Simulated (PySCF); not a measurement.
# H2O2: fields and orbitals

For H2O2, the scripts below analyse its density (charges, bond critical points, surface potential), see where an electron leaves and enters and localise its valence orbitals.

Method: levels as typed in each script, gas phase, geometry from GFN2-xTB; program: PySCF 2.14.0.

### 1 Starting geometry

SMILES `OO`, 4 atoms, charge 0, spin multiplicity 1.

Bond lengths: O1–O2 1.421 Å, O1–H3 0.966 Å, O2–H4 0.966 Å. Angles: O2–O1–H3 102.1°, O1–O2–H4 102.1°.

As a file:

```xyz
4
H2O2
O     0.6957    0.1442    0.0000
O    -0.6957   -0.1442    0.0000
H     1.0853   -0.7394    0.0000
H    -1.0853    0.7394    0.0000
```

### 2 Density, bond paths and surface potential (HF/6-31+g*)

File input.py:

```python
import numpy as np
from pyscf import gto, scf, dft
from pyscf.scf import atom_ks, atom_hf
from scipy.linalg import block_diag

def solve(mol, dm0=None, hcore=None):
    mf = scf.UHF(mol) if mol.spin else scf.RHF(mol)
    mf = mf.density_fit(auxbasis='def2-universal-jkfit')
    mf.conv_tol, mf.max_cycle = 1e-8, 80
    if hcore is not None:
        mf.get_hcore = lambda *args: hcore
    mf.kernel(dm0)
    if not mf.converged:
        mf = mf.newton().run(mf.mo_coeff, mf.mo_occ, max_cycle=30)
    assert mf.converged, 'SCF not converged'
    return mf

mol = gto.M(atom='''
O      0.69567     0.14419     0.00000
O     -0.69567    -0.14419     0.00000
H      1.08532    -0.73937     0.00000
H     -1.08532     0.73937     0.00000
''', basis='6-31+g*', charge=0, spin=0, verbose=4)
mf = solve(mol)
mf.analyze()
# spherically averaged free atoms, for the promolecule
atm = scf.atom_hf.get_atm_nrhf(mol)
pro = block_diag(*[(atm[a[0]][2] * atm[a[0]][3]) @ atm[a[0]][2].T for a in mol._atom])
np.savez('result.npz', e=mf.e_tot, c=mf.mo_coeff, occ=mf.mo_occ, eps=mf.mo_energy, pro=pro, dip=mf.dip_moment(verbose=0), s2=mf.spin_square()[0])
```

Command:

```sh
$ OMP_NUM_THREADS=1 python input.py
```

### 4 Removing and adding an electron (PBE/def2-svp)

File input.py:

```python
import numpy as np
from pyscf import gto, scf, dft
from pyscf.scf import atom_ks, atom_hf
from scipy.linalg import block_diag

def solve(mol, dm0=None, hcore=None):
    mf = (dft.UKS if mol.spin else dft.RKS)(mol, xc='pbe')
    mf.grids.level = 3
    mf = mf.density_fit(auxbasis='def2-universal-jkfit')
    mf.conv_tol, mf.max_cycle = 1e-8, 80
    if hcore is not None:
        mf.get_hcore = lambda *args: hcore
    mf.kernel(dm0)
    if not mf.converged:
        mf = mf.newton().run(mf.mo_coeff, mf.mo_occ, max_cycle=30)
    assert mf.converged, 'SCF not converged'
    return mf

mol = gto.M(atom='''
O      0.69567     0.14419     0.00000
O     -0.69567    -0.14419     0.00000
H      1.08532    -0.73937     0.00000
H     -1.08532     0.73937     0.00000
''', basis='def2-svp', charge=0, spin=0, verbose=4)
mf = solve(mol)
out = dict(e0=mf.e_tot, dm0=mf.make_rdm1(), c=mf.mo_coeff, occ=mf.mo_occ, eps=mf.mo_energy)
for name, dq, spin in [('cation', 1, 1), ('anion', -1, 1)]:
    ion = mol.copy().set(charge=mol.charge + dq, spin=spin).build()
    mi = solve(ion)
    if spin and dq > 0 and mol.nao < 130:
        c, _, stable, _ = mi.stability(return_status=True)
        if not stable:
            mi = solve(ion, mi.make_rdm1(c, mi.mo_occ))
    print(name, 'vertical energy change / eV', (mi.e_tot - mf.e_tot) * 27.211386)
    out.update({'e_' + name: mi.e_tot, 'dm_' + name: mi.make_rdm1(), 's2_' + name: mi.spin_square()[0], 'eps_' + name: mi.mo_energy, 'occ_' + name: mi.mo_occ})
# spherically averaged free atoms, for the promolecule
atm = atom_ks.get_atm_nrks(mol, xc='pbe')
pro = block_diag(*[(atm[a[0]][2] * atm[a[0]][3]) @ atm[a[0]][2].T for a in mol._atom])
np.savez('result.npz', pro=pro, **out)
```

### 6 Localised orbitals (B3LYP/def2-svpd)

File input.py:

```python
import numpy as np
from pyscf import gto, scf, dft, lo
from pyscf.data.elements import chemcore

def solve(mol, dm0=None, hcore=None):
    mf = (dft.UKS if mol.spin else dft.RKS)(mol, xc='b3lyp')
    mf.grids.level = 3
    mf = mf.density_fit(auxbasis='def2-universal-jkfit')
    mf.conv_tol, mf.max_cycle = 1e-8, 80
    if hcore is not None:
        mf.get_hcore = lambda *args: hcore
    mf.kernel(dm0)
    if not mf.converged:
        mf = mf.newton().run(mf.mo_coeff, mf.mo_occ, max_cycle=30)
    assert mf.converged, 'SCF not converged'
    return mf

mol = gto.M(atom='''
O      0.69567     0.14419     0.00000
O     -0.69567    -0.14419     0.00000
H      1.08532    -0.73937     0.00000
H     -1.08532     0.73937     0.00000
''', basis='def2-svpd', charge=0, spin=0, verbose=4)
mf = solve(mol)
occ_all = mf.mo_coeff[:, mf.mo_occ > 0]
occ = occ_all[:, chemcore(mol):]
bo = lo.Boys(mol, occ)
loc = bo.kernel()
for _ in range(5):
    new, stable = bo.stability(return_status=True)
    if stable:
        break
    loc = bo.kernel(new)
fock, s = mf.get_fock(), mf.get_ovlp()
ortho = lo.orth_ao(mol, 'meta_lowdin')
labels = mol.ao_labels(fmt=None)
vir = loc[:, :0]
both = np.hstack([loc, vir])
p = (ortho.T @ s @ both) ** 2
pop = np.array([p[[l[0] == a for l in labels]].sum(0) for a in range(mol.natm)])
spd = np.array([[p[[l[0] == a and l[2][-1] == k for l in labels]].sum(0) for k in 'spd'] for a in range(mol.natm)])
eps = np.einsum('pi,pq,qi->i', both, fock, both)
for i in np.argsort(eps):
    top = np.argsort(-pop[:, i])[:3]
    print('%3d %s %9.4f Eh ' % (i + 1, 'occ' if i < loc.shape[1] else 'vir', eps[i]), '  '.join('%s%d %.3f' % (mol.atom_symbol(a), a + 1, pop[a, i]) for a in top))
np.savez('result.npz', c=both, nocc=loc.shape[1], pop=pop, spd=spd, eps=eps, e=mf.e_tot)
```

(Steps that only read results are left out.)

Q: Predict the outcome of this session. Wanted: dipole moment; HOMO, LUMO; vertical ionisation energy.

As calculated:

```
                                                  quantity            value
                                dipole moment (HF/6-31+g*)           0.00 D
                                   HOMO, LUMO (HF/6-31+g*)  -12.34, 4.03 eV
                 vertical ionisation energy (PBE/def2-svp)         10.09 eV
localised occupied orbitals above −45 eV (B3LYP/def2-svpd)                7
```

What this shows: At HF/6-31+g*: The highest Hirshfeld charge is on H3 and H4 (+0.20 e), the lowest on O1 and O2 (−0.20 e). Measured dipole moment of H2O2: 1.77 D (NIST CCCBDB Release 22 (SRD 101), experimental dipoles). This calculation gives 0.00 D (-1.77 D). So large a miss can be the level of theory's own, or it may mean another phase, state or a wrong row. The geometry is from GFN2-xTB, and vibration is left out. The ionisation energy from two SCF runs, 10.09 eV, lies 5.3 eV above −ε(HOMO) = 4.79 eV of the same level, PBE/def2-svp, since self-interaction lifts this functional's HOMO. All values hold at the given geometry, in the gas phase.

**Sources of the measured values.**

Hydrogen peroxide is a twisted chain in which a single O–O bond joins two hydroxyl groups turned out of a common plane. In the gas the O–O bond is 1.4518 ± 0.0006 Å long and the O–H bond 0.962 ± 0.001 Å, with an H–O–O angle of 100.0 ± 0.1° and a dihedral angle of 113.7 ± 0.2° [2]. These are equilibrium parameters, fitted to the rotational constants of HOOH, HOOD and DOOD after coupled-cluster corrections for vibration [2]. They can be compared directly with a computed minimum, though they are not wholly independent of theory.

The measured rotational constants describe the vibrating molecule. For the ground state of HOOH, A, B and C are 301730.35, 26168.41 and 25158.11 MHz, and for DOOD 165084.51, 23328.73 and 22018.50 MHz, all quoted from earlier work [2]. Vibrational averaging places them below the constants of the static equilibrium structure, so a calculation at the minimum should give larger ones.

The two hydroxyl groups can also tunnel through the trans barrier between mirror-image forms, which splits the ground state. In HOOD, studied by submillimetre and far-infrared spectroscopy in a flowing gas of mixed isotopologues at room temperature, the splitting is 173461.54 ± 0.02 MHz [2], or roughly 6 cm⁻¹. The fit includes interaction between the two sublevels and gives each its own constants: A, B and C are 212836.71, 24848.38 and 23397.99 MHz in the lower, and 212665.34, 24812.97 and 23447.92 MHz in the upper, with fit uncertainties below 0.1 MHz [2]. A static calculation has no such splitting; it appears only when the torsional motion is solved on the potential. It also depends strongly on isotope, and in HOOH is roughly twice as large.

The infrared bands belong to H₂O₂ in ices and are doubtful as frequencies of the free molecule. After electron-irradiated water ice had been warmed to 170 K and most of the water had sublimed, the residue showed the asymmetric bend at 1389 cm⁻¹, the symmetric bend at 1454 cm⁻¹ and their combination at 2848 cm⁻¹ [3]. In the crystalline water ice at 12 K the combination band lay at 2851 ± 2 cm⁻¹ and was about 45 cm⁻¹ wide [3]. Hydrogen bonding stiffens the bends, the asymmetric one most, and so puts them well above their gas-phase positions. H₂¹⁸O₂, formed at 10 K in an ice grown from acetylene, ¹⁸O₂ and hydrogen atoms, absorbed at 832 and 1384 cm⁻¹ in reflection–absorption spectra [1]; the lower band is probably the O–O stretch.

Sources

[1] "Formation of complex molecules in translucent clouds: Acetaldehyde, vinyl alcohol, ketene, and ethanol via nonenergetic processing of C2H2 ice" (2020, arXiv:2002.06971)
[2] "Accidental Interaction in the Torsional Spectrum of Singly Deuterated Hydrogen Peroxide HOOD" (2021, arXiv:2105.09186)
[3] "Formation of Hydrogen, Oxygen, and Hydrogen Peroxide in Electron Irradiated Crystalline Water Ice" (2005, arXiv:astro-ph/0511548)

NIST CCCBDB Release 22 (SRD 101), experimental dipoles reports, for the gas of H2O2: dipole moment 1.77 D.

Time and hardware: 3 timed runs behind this (inputs of 4 atoms) needed 0.7 to 15 s of wall time each, on one thread of Arm Neoverse V2. The hosts were shared, so the times are rough.
